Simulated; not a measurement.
**Question.** AlNi (CsCl type, space group No. 221) is relaxed with LDA (plane waves, PAW). What lattice parameters of the conventional cell result?

**Answer.** a = 2.832 Å.

Measured, for comparison: a (Å) 2.882 [static lattice; 0 K; as given in H. Levämäki, M. P. J. Punkkinen, K. Kokko et al., Physical Review B (2014), arXiv:1402.3671] against 2.832. The calculation is for a static lattice.

Space group Pm-3m (CsCl type). The LDA relaxation kept the symmetry of its start. The run is not spin-polarised.

Potentials: the earlier of the program's two PAW sets. The files were generated under PBE; for other functionals the program regenerates the frozen cores, and for LDA and PBEsol the local potential too.
